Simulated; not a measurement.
# SiO (singlet): correlated methods under varied settings

Aim: run SiO (singlet) at one geometry under a spread of methods and options, and see what each costs and gives.

Program: an electronic-structure code, Gaussian basis. Level of theory: the settings change from run to run. These are calculated values, not measurements.

19 further runs of the same task are left out: 8 that didn't finish, 11 set aside as unsound or not needed.

## 1. The system

The geometry is a PBE0/def2-TZVP stationary point (not a proven minimum) of the parent state, kept for this charge and spin.

2 atoms, charge 0, spin multiplicity 1.

Atoms are counted from 1 here; the program's logs count them from 0.

Bond lengths: Si1–O2 1.724 Å.

Geometry (Å):

```xyz
2

Si    0.00000    0.00000    0.00000
O     0.00000    0.00000    1.72350
```

## 2. HF/cc-pVDZ

Input file in.yaml:

```yaml
crystal:
  periodic: [false, false, false]
  atoms:
    - {symbol: Si, position_ang: [0.000000, 0.000000, 0.000000]}
    - {symbol: O, position_ang: [0.000000, 0.000000, 1.723500]}
basis:
  gaussian: {orbitals: cc-pVDZ}
magnetization: {spin_polarized: false}
hamiltonian: {xc: hf}
output: {forces: true, orbitals: {seedname: orbitals}}
```

Run with:

```
dft run in.yaml --threads 1 --pin off --events-out ev --progress --plain --max-ram 2393MiB
```

The program printed:

```text
Functional definition: HF
  name "HF"
  cite "Fock, Z. Phys. 61, 126 (1930) doi:10.1007/BF01340294"
  parent pbe
  exchange = exact_x
  correlation = 0
314 factors; integrals over basis functions are off by at most 6.1e-4 eV
mean field evaluation 1: about -9892.0091 eV, gradient 5.0e1 eV
mean field evaluation 2: about -9892.0118 eV, gradient 5.0e1 eV
mean field evaluation 4: about -9898.0312 eV, gradient 3.3e0 eV
mean field evaluation 8: about -9898.0916 eV, gradient 9.2e-4 eV
mean field -9898.09160618 eV, -363.7481573595 hartree, gradient 1.7e-5 eV, S^2 0.000000; 0 other end points of the search recorded, 0 dependent functions left out
the calculation of the forces begins
reference -9898.09160618 eV, -363.7481573595 hartree; 11, 11 occupied and 21, 21 virtual orbitals, 314 factors
Total energy: -9898.09160618 eV, -363.7481573595 hartree
Atom 0 at     0.000000     0.000000     0.000000 Å, force    -0.000000    -0.000000     8.694425 eV/Å
Atom 1 at     0.000000     0.000000     1.723500 Å, force     0.000000     0.000000    -8.694425 eV/Å
Dipole moment:    -0.000000     0.000000    -0.916571 e Å
```

It took 0.12 s on 1 thread of AMD EPYC 9R45, shared host.

## 3. MP2 on UHF/6-31G*

Input file in.yaml:

```yaml
crystal:
  periodic: [false, false, false]
  atoms:
    - {symbol: Si, position_ang: [0.000000, 0.000000, 0.000000]}
    - {symbol: O, position_ang: [0.000000, 0.000000, 1.723500]}
basis:
  gaussian: {orbitals: "6-31G*"}
magnetization: {spin_polarized: true, initial_magnetization: 0}
correlation: {method: mp2, electrons: valence}
accuracy: high
scf: {lower_state_search: full}
```

Same command.

The program printed:

```text
Functional definition: HF
  name "HF"
  cite "Fock, Z. Phys. 61, 126 (1930) doi:10.1007/BF01340294"
  parent pbe
  exchange = exact_x
  correlation = 0
556 factors; integrals over basis functions are off by at most 3.3e-9 eV
mean field evaluation 1: about -9891.4281 eV, gradient 3.5e1 eV
mean field evaluation 2: about -9891.4462 eV, gradient 3.6e1 eV
mean field evaluation 4: about -9897.4709 eV, gradient 2.5e0 eV
mean field evaluation 8: about -9897.5375 eV, gradient 1.9e-1 eV
mean field evaluation 16: about -9897.5380 eV, gradient 1.8e-8 eV
mean field evaluation 32: about -9897.7320 eV, gradient 1.2e-6 eV
mean field evaluation 64: about -9897.7308 eV, gradient 2.1e-1 eV
mean field evaluation 96: about -9897.7298 eV, gradient 2.2e-1 eV
mean field evaluation 128: about -9897.7320 eV, gradient 2.8e-2 eV
mean field evaluation 160: about -9888.8631 eV, gradient 2.3e1 eV
mean field evaluation 192: about -9897.7051 eV, gradient 7.3e-1 eV
mean field evaluation 224: about -9895.1691 eV, gradient 1.0e1 eV
mean field evaluation 256: about -9897.2797 eV, gradient 6.8e0 eV
mean field evaluation 288: about -9897.5380 eV, gradient 5.0e-5 eV
mean field evaluation 320: about -9857.4203 eV, gradient 8.3e1 eV
mean field -9897.73204971 eV, -363.7349439031 hartree, gradient 2.3e-8 eV, S^2 0.640796; 20 other end points of the search recorded, 0 dependent functions left out
6 core orbitals not correlated: weight in the atoms' cores, before any rotation towards them, 1.000 or more for the frozen orbitals, at most 0.000 for the correlated occupied ones
reference -9897.73204971 eV, -363.7349439031 hartree; 5, 5 occupied and 23, 23 virtual orbitals, 556 factors
second order -6.23149474 eV of doubles, -0.00000000 eV of singles
Total energy: -9903.96354445 eV, -363.9639471108 hartree
```

Wall time 0.69 s (1 thread of AMD EPYC 9R45, shared host).

From the report: ⟨S²⟩ of the determinant 0.641 (pure singlet: 0.00). The determinant is far from a pure spin state, so its energy mixes those of several spin states (harmless only where they are near-degenerate, as at dissociation).

## 4. BCCD/def2-mTZVP

Input file in.yaml:

```yaml
crystal:
  periodic: [false, false, false]
  atoms:
    - {symbol: Si, position_ang: [0.000000, 0.000000, 0.000000]}
    - {symbol: O, position_ang: [0.000000, 0.000000, 1.723500]}
basis:
  gaussian: {orbitals: def2-mTZVP}
magnetization: {spin_polarized: false}
hamiltonian: {xc: {name: r2SCAN}}
correlation: {method: bccd, electrons: outside_noble_gas}
```

The command is unchanged.

The program printed:

```text
Functional definition: r2SCAN
  name "r2SCAN"
  cite "Furness, Kaplan, Ning, Perdew & Sun, J. Phys. Chem. Lett. 11, 8208 (2020) doi:10.1021/acs.jpclett.0c02405"
  cite "Furness, Kaplan, Ning, Perdew & Sun, J. Phys. Chem. Lett. 11, 9248 (2020) doi:10.1021/acs.jpclett.0c03077"
  parent r2scan
  parameter k0 = 0.174
  parameter k1 = 0.065
  parameter a1 = 4.9479
  exchange = r2scan_x(k0 = k0, k1 = k1, a1 = a1)
  correlation = r2scan_c
391 factors; integrals over basis functions are off by at most 1.2e-3 eV
mean field evaluation 1: about -9911.5787 eV, gradient 7.4e1 eV
mean field evaluation 2: about -9911.5787 eV, gradient 7.4e1 eV
mean field evaluation 4: about -9919.1040 eV, gradient 3.4e1 eV
mean field evaluation 8: about -9922.9114 eV, gradient 2.5e0 eV
mean field evaluation 16: about -9922.9235 eV, gradient 3.2e-5 eV
mean field evaluation 32: about -9845.3385 eV, gradient 7.5e1 eV
mean field -9922.92345553 eV, -364.6607109915 hartree, gradient 1.5e-6 eV, S^2 0.000000; 0 other end points of the search recorded, 0 dependent functions left out
6 core orbitals not correlated: weight in the atoms' cores, before any rotation towards them, 1.000 or more for the frozen orbitals, at most 0.000 for the correlated occupied ones
reference -9898.44232926 eV, -363.7610461952 hartree; 5, 5 occupied and 35, 35 virtual orbitals, 391 factors
second order -9.64414526 eV of doubles, -0.43453844 eV of singles
cycle   1  -7.31066158 eV  change     2.7e0 eV  update   2.8e-1
cycle   2  -8.59491859 eV  change    -1.3e0 eV  update   2.8e-1
cycle   3  -8.80405575 eV  change   -2.1e-1 eV  update   3.5e-2
cycle   4  -8.82837309 eV  change   -2.4e-2 eV  update   1.5e-2
cycle   5  -8.83414842 eV  change   -5.8e-3 eV  update   4.0e-3
cycle   6  -8.84136170 eV  change   -7.2e-3 eV  update   1.6e-3
cycle   7  -8.84002286 eV  change    1.3e-3 eV  update   1.1e-3
cycle   8  -8.83899969 eV  change    1.0e-3 eV  update   3.2e-4
cycle   9  -8.83905392 eV  change   -5.4e-5 eV  update   8.1e-5
cycle  10  -8.83898292 eV  change    7.1e-5 eV  update   3.3e-5
cycle  11  -8.83893964 eV  change    4.3e-5 eV  update   7.6e-6
cycle  12  -8.83894011 eV  change   -4.7e-7 eV  update   3.0e-6
Total energy: -9907.28126937 eV, -364.0858712530 hartree
```

It took 0.75 s on 1 thread of AMD EPYC 9R45, shared host.

From the report: correlation -8.8389 eV; largest double amplitude 0.08.

## 5. BCCD(T)/cc-pVDZ

Input file in.yaml:

```yaml
crystal:
  periodic: [false, false, false]
  atoms:
    - {symbol: Si, position_ang: [0.000000, 0.000000, 0.000000]}
    - {symbol: O, position_ang: [0.000000, 0.000000, 1.723500]}
basis:
  gaussian: {orbitals: cc-pVDZ}
magnetization: {spin_polarized: true, initial_magnetization: 0}
hamiltonian: {xc: {name: PBE}}
correlation: {method: bccd_t, electrons: all}
scf: {omitted_lower_state_checks: [cluster_reference]}
output: {forces: true}
```

Launched as before.

The program printed:

```text
Functional definition: PBE
  name "PBE"
  cite "Perdew, Burke & Ernzerhof, Phys. Rev. Lett. 77, 3865 (1996) doi:10.1103/PhysRevLett.77.3865"
  parent pbe
  parameter kappa = 0.804
  parameter beta = 0.06672455060314922
  exchange = pbe_x(kappa = kappa, mu = beta*pi^2/3)
  correlation = pbe_c(beta = beta)
these checks for a lower state are left out or cut short: cluster_reference
314 factors; integrals over basis functions are off by at most 6.1e-4 eV
mean field evaluation 1: about -9906.9351 eV, gradient 4.9e1 eV
mean field evaluation 2: about -9906.9343 eV, gradient 4.9e1 eV
mean field evaluation 4: about -9915.3310 eV, gradient 1.9e1 eV
mean field evaluation 8: about -9917.9125 eV, gradient 1.8e0 eV
mean field evaluation 16: about -9917.9254 eV, gradient 2.0e-5 eV
mean field evaluation 32: about -9886.7109 eV, gradient 3.6e1 eV
mean field -9917.92543169 eV, -364.4770370034 hartree, gradient 1.4e-6 eV, S^2 0.000000; 0 other end points of the search recorded, 0 dependent functions left out
reference -9897.37599685 eV, -363.7218592018 hartree; 11, 11 occupied and 21, 21 virtual orbitals, 314 factors
second order -9.59876774 eV of doubles, -0.65289811 eV of singles
cycle   1  -7.18043886 eV  change     3.0e0 eV  update   3.1e-1
cycle   2  -8.68265099 eV  change    -1.5e0 eV  update   3.1e-1
cycle   3  -8.88374888 eV  change   -2.0e-1 eV  update   4.8e-2
cycle   4  -8.88806882 eV  change   -4.3e-3 eV  update   1.9e-2
cycle   5  -8.89862797 eV  change   -1.1e-2 eV  update   4.3e-3
cycle   6  -8.90325919 eV  change   -4.6e-3 eV  update   1.8e-3
cycle   7  -8.90118376 eV  change    2.1e-3 eV  update   1.2e-3
cycle   8  -8.90038534 eV  change    8.0e-4 eV  update   3.7e-4
cycle   9  -8.90045120 eV  change   -6.6e-5 eV  update   9.5e-5
cycle  10  -8.90041269 eV  change    3.9e-5 eV  update   2.9e-5
cycle  11  -8.90039371 eV  change    1.9e-5 eV  update   6.9e-6
cycle  12  -8.90039773 eV  change   -4.0e-6 eV  update   2.4e-6
cycle  13  -8.90040010 eV  change   -2.4e-6 eV  update   4.8e-7
perturbative correction -0.60511179 eV, -0.0222374480 hartree
the calculation of the forces begins
Total energy: -9906.88150873 eV, -364.0711803204 hartree
Atom 0 at     0.000000     0.000000     0.000000 Å, force    -0.000000     0.000000     5.320089 eV/Å
Atom 1 at     0.000000     0.000000     1.723500 Å, force    -0.000000    -0.000000    -5.320089 eV/Å
Dipole moment:     0.000000    -0.000000    -0.589285 e Å
Checks for a lower state left out: cluster_reference
```

Run time: 2.4 s. Hardware: 1 thread of AMD EPYC 9R45, shared host.

From the report: ⟨S²⟩ of the determinant 0.000 (pure singlet: 0.00); correlation -9.5055 eV; largest double amplitude 0.09.

## 6. CCSDT on UHF/def2-mTZVP

Input file in.yaml:

```yaml
crystal:
  periodic: [false, false, false]
  atoms:
    - {symbol: Si, position_ang: [0.000000, 0.000000, 0.000000]}
    - {symbol: O, position_ang: [0.000000, 0.000000, 1.723500]}
basis:
  gaussian: {orbitals: def2-mTZVP}
magnetization: {spin_polarized: true, initial_magnetization: 0}
correlation: {method: ccsdt, electrons: outside_noble_gas, diis_vectors: 1}
accuracy: high
```

The command is unchanged.

The program printed:

```text
Functional definition: HF
  name "HF"
  cite "Fock, Z. Phys. 61, 126 (1930) doi:10.1007/BF01340294"
  parent pbe
  exchange = exact_x
  correlation = 0
718 factors; integrals over basis functions are off by at most 3.8e-9 eV
mean field evaluation 1: about -9892.6722 eV, gradient 3.7e1 eV
mean field evaluation 2: about -9892.6742 eV, gradient 3.7e1 eV
mean field evaluation 4: about -9898.9294 eV, gradient 2.9e0 eV
mean field evaluation 8: about -9899.0104 eV, gradient 1.1e-3 eV
mean field evaluation 16: about -9899.0104 eV, gradient 1.5e-4 eV
mean field evaluation 32: about -9899.0320 eV, gradient 7.1e-3 eV
mean field evaluation 64: about -9899.0320 eV, gradient 1.7e-3 eV
mean field evaluation 96: about -9899.0049 eV, gradient 1.4e-2 eV
mean field evaluation 128: about -9899.1227 eV, gradient 1.6e-1 eV
mean field evaluation 160: about -9895.8308 eV, gradient 1.0e1 eV
mean field evaluation 192: about -9899.1232 eV, gradient 2.2e-8 eV
mean field evaluation 224: about -9899.0219 eV, gradient 2.5e0 eV
mean field evaluation 256: about -9899.1222 eV, gradient 9.5e-2 eV
mean field evaluation 288: about -9899.1215 eV, gradient 1.6e-1 eV
mean field evaluation 320: about -9896.2194 eV, gradient 2.2e1 eV
mean field evaluation 352: about -9898.5554 eV, gradient 4.4e0 eV
mean field evaluation 384: about -9897.5120 eV, gradient 6.5e-2 eV
mean field evaluation 416: about -9895.0597 eV, gradient 3.4e-4 eV
mean field evaluation 448: about -9897.5111 eV, gradient 2.1e-1 eV
mean field evaluation 480: about -9899.1224 eV, gradient 1.2e-1 eV
mean field evaluation 512: about -9893.9310 eV, gradient 6.4e-3 eV
mean field evaluation 544: about -9894.2064 eV, gradient 1.7e0 eV
mean field evaluation 576: about -9891.8337 eV, gradient 1.6e-1 eV
mean field evaluation 608: about -9893.4405 eV, gradient 2.1e0 eV
mean field evaluation 640: about -9896.5088 eV, gradient 7.8e-3 eV
mean field evaluation 672: about -9896.3096 eV, gradient 3.1e0 eV
mean field evaluation 704: about -9893.2498 eV, gradient 3.3e-3 eV
mean field evaluation 736: about -9891.8357 eV, gradient 8.5e-2 eV
mean field evaluation 768: about -9896.5087 eV, gradient 5.7e-2 eV
mean field evaluation 800: about -9899.0104 eV, gradient 4.9e-4 eV
mean field evaluation 832: about -9888.7832 eV, gradient 1.5e1 eV
mean field evaluation 864: about -9899.1232 eV, gradient 4.6e-3 eV
mean field evaluation 896: about -9899.1232 eV, gradient 1.7e-3 eV
mean field evaluation 928: about -9897.5102 eV, gradient 1.4e-1 eV
mean field evaluation 960: about -9893.6091 eV, gradient 2.1e0 eV
mean field evaluation 992: about -9891.5830 eV, gradient 4.3e1 eV
mean field evaluation 1024: about -9899.1229 eV, gradient 5.8e-2 eV
mean field evaluation 1056: about -9899.0104 eV, gradient 3.5e-4 eV
mean field evaluation 1088: about -9897.5103 eV, gradient 2.0e-1 eV
mean field evaluation 1120: about -9896.5088 eV, gradient 2.2e-3 eV
mean field evaluation 1152: about -9897.6569 eV, gradient 1.1e1 eV
mean field evaluation 1184: about -9896.3557 eV, gradient 2.2e0 eV
mean field evaluation 1216: about -9893.9262 eV, gradient 3.8e-1 eV
mean field -9899.12319471 eV, -363.7860675388 hartree, gradient 1.9e-8 eV, S^2 0.605776; 21 other end points of the search recorded, 0 dependent functions left out
determinant -9899.12319471 eV, -363.7860675388 hartree, with singles and doubles -9907.35698068 eV, -364.0886535921 hartree
determinant -9899.01037635 eV, -363.7819215408 hartree, with singles and doubles -9907.44014243 eV, -364.0917097303 hartree
determinant -9897.51213098 eV, -363.7268620387 hartree, with singles and doubles -9903.86689206 eV, -363.9603952012 hartree
determinant -9896.50875757 eV, -363.6899887462 hartree, with singles and doubles -9903.37840928 eV, -363.9424437902 hartree
determinant -9893.24977733 eV, -363.5702234312 hartree, with singles and doubles -9899.91936018 eV, -363.8153260801 hartree
determinant -9899.12319471 eV, -363.7860675388 hartree, with singles and doubles -9907.43602495 eV, -364.0915584154 hartree
determinant -9899.01037635 eV, -363.7819215408 hartree, with singles and doubles -9907.43844527 eV, -364.0916473606 hartree
6 core orbitals not correlated: weight in the atoms' cores, before any rotation towards them, 1.000 or more for the frozen orbitals, at most 0.000 for the correlated occupied ones
reference -9899.01037635 eV, -363.7819215408 hartree; 5, 5 occupied and 35, 35 virtual orbitals, 718 factors
second order -8.63832737 eV of doubles, -0.00000000 eV of singles
cycle   1  -7.67751608 eV  change    9.6e-1 eV  update   2.3e-1
cycle   2  -8.47313195 eV  change   -8.0e-1 eV  update   2.4e-1
cycle   3  -8.81002537 eV  change   -3.4e-1 eV  update   5.0e-2
cycle   4  -8.86016119 eV  change   -5.0e-2 eV  update   2.8e-2
cycle   5  -8.94441157 eV  change   -8.4e-2 eV  update   1.9e-2
cycle   6  -8.94827706 eV  change   -3.9e-3 eV  update   1.6e-2
cycle   7  -8.94570210 eV  change    2.6e-3 eV  update   8.9e-3
cycle   8  -8.96975960 eV  change   -2.4e-2 eV  update   5.1e-3
cycle   9  -8.96150436 eV  change    8.3e-3 eV  update   4.6e-3
cycle  10  -8.97037705 eV  change   -8.9e-3 eV  update   2.8e-3
cycle  11  -8.96956860 eV  change    8.1e-4 eV  update   2.5e-3
cycle  12  -8.97395058 eV  change   -4.4e-3 eV  update   1.6e-3
cycle  13  -8.97263352 eV  change    1.3e-3 eV  update   1.5e-3
cycle  14  -8.97519615 eV  change   -2.6e-3 eV  update   9.1e-4
cycle  15  -8.97498213 eV  change    2.1e-4 eV  update   8.0e-4
cycle  16  -8.97638993 eV  change   -1.4e-3 eV  update   4.9e-4
cycle  17  -8.97588030 eV  change    5.1e-4 eV  update   4.7e-4
cycle  18  -8.97667118 eV  change   -7.9e-4 eV  update   2.9e-4
cycle  19  -8.97660691 eV  change    6.4e-5 eV  update   2.5e-4
cycle  20  -8.97704956 eV  change   -4.4e-4 eV  update   1.6e-4
cycle  21  -8.97688202 eV  change    1.7e-4 eV  update   1.5e-4
cycle  22  -8.97712608 eV  change   -2.4e-4 eV  update   9.3e-5
cycle  23  -8.97710397 eV  change    2.2e-5 eV  update   7.9e-5
cycle  24  -8.97724440 eV  change   -1.4e-4 eV  update   5.0e-5
cycle  25  -8.97719253 eV  change    5.2e-5 eV  update   4.8e-5
cycle  26  -8.97726808 eV  change   -7.6e-5 eV  update   2.9e-5
cycle  27  -8.97725931 eV  change    8.8e-6 eV  update   2.5e-5
cycle  28  -8.97730408 eV  change   -4.5e-5 eV  update   1.6e-5
cycle  29  -8.97728918 eV  change    1.5e-5 eV  update   1.6e-5
cycle  30  -8.97731283 eV  change   -2.4e-5 eV  update   9.3e-6
cycle  31  -8.97730893 eV  change    3.9e-6 eV  update   8.3e-6
cycle  32  -8.97732333 eV  change   -1.4e-5 eV  update   5.2e-6
cycle  33  -8.97731920 eV  change    4.1e-6 eV  update   5.0e-6
cycle  34  -8.97732684 eV  change   -7.6e-6 eV  update   3.0e-6
cycle  35  -8.97732523 eV  change    1.6e-6 eV  update   2.7e-6
cycle  36  -8.97732997 eV  change   -4.7e-6 eV  update   1.7e-6
cycle  37  -8.97732876 eV  change    1.2e-6 eV  update   1.6e-6
cycle  38  -8.97733100 eV  change   -2.2e-6 eV  update   9.7e-7
cycle  39  -8.97733051 eV  change    5.0e-7 eV  update   8.5e-7
cycle  40  -8.97733207 eV  change   -1.6e-6 eV  update   5.6e-7
cycle  41  -8.97733178 eV  change    2.9e-7 eV  update   5.3e-7
cycle  42  -8.97733252 eV  change   -7.4e-7 eV  update   3.1e-7
cycle  43  -8.97733223 eV  change    2.9e-7 eV  update   2.8e-7
cycle  44  -8.97733274 eV  change   -5.1e-7 eV  update   1.9e-7
cycle  45  -8.97733271 eV  change    3.8e-8 eV  update   1.6e-7
cycle  46  -8.97733296 eV  change   -2.5e-7 eV  update   9.8e-8
cycle  47  -8.97733283 eV  change    1.3e-7 eV  update   9.0e-8
cycle  48  -8.97733299 eV  change   -1.6e-7 eV  update   6.2e-8
cycle  49  -8.97733299 eV  change   9.6e-10 eV  update   4.6e-8
cycle  50  -8.97733307 eV  change   -8.1e-8 eV  update   2.9e-8
cycle  51  -8.97733303 eV  change    4.6e-8 eV  update   2.7e-8
cycle  52  -8.97733307 eV  change   -4.9e-8 eV  update   1.9e-8
cycle  53  -8.97733308 eV  change   -1.5e-9 eV  update   1.3e-8
cycle  54  -8.97733310 eV  change   -2.4e-8 eV  update   8.2e-9
cycle  55  -8.97733309 eV  change    1.5e-8 eV  update   7.5e-9
cycle  56  -8.97733310 eV  change   -1.4e-8 eV  update   5.3e-9
cycle  57  -8.97733310 eV  change  -6.6e-10 eV  update   3.3e-9
cycle  58  -8.97733311 eV  change   -6.7e-9 eV  update   2.2e-9
cycle  59  -8.97733310 eV  change    4.1e-9 eV  update   2.0e-9
cycle  60  -8.97733311 eV  change   -3.6e-9 eV  update   1.4e-9
cycle  61  -8.97733311 eV  change  -2.1e-10 eV  update  8.5e-10
cycle  62  -8.97733311 eV  change   -1.8e-9 eV  update  5.6e-10
cycle  63  -8.97733311 eV  change    1.1e-9 eV  update  5.0e-10
Total energy: -9907.98770946 eV, -364.1118324474 hartree
```

Run time: 16 s. Hardware: 1 thread of AMD EPYC 9R45, shared host; peak memory 0.25 GiB.

From the report: ⟨S²⟩ of the determinant 0.000 (pure singlet: 0.00); correlation -8.9773 eV; T1 0.043; largest double amplitude 0.10.

## 7. The runs in one table

Where basis and cores are those of an earlier RCCSDTQ/cc-pVDZ run (-9906.7405 eV), and the state is the same kind, the miss against it is given.

```csv
level,correlated,functions,energy (eV),from RCCSDTQ (meV),time
HF/cc-pVDZ,,32,-9898.0916,8648.9,0.12 s
MP2 on UHF/6-31G*,valence,34,-9903.9635,,0.69 s
BCCD/def2-mTZVP (on r2SCAN orbitals),outside noble gas,46,-9907.2813,,0.75 s
BCCD(T)/cc-pVDZ (on PBE orbitals),all,32,-9906.8815,,2.4 s
CCSDT on UHF/def2-mTZVP,outside noble gas,46,-9907.9877,,16 s
```

## 8. Results

```
quantity                          value
    runs                              5
quickest             HF/cc-pVDZ, 0.12 s
 slowest  CCSDT on UHF/def2-mTZVP, 16 s
```

**Reading.** Total energies in different bases, with other cores or another treatment of relativity can't be set against each other. CCSDT on UHF/def2-mTZVP took 134 times as long as HF/cc-pVDZ; the jobs differ in more than the method. Hartree-Fock, CASSCF and CASCI lack dynamic correlation by design.
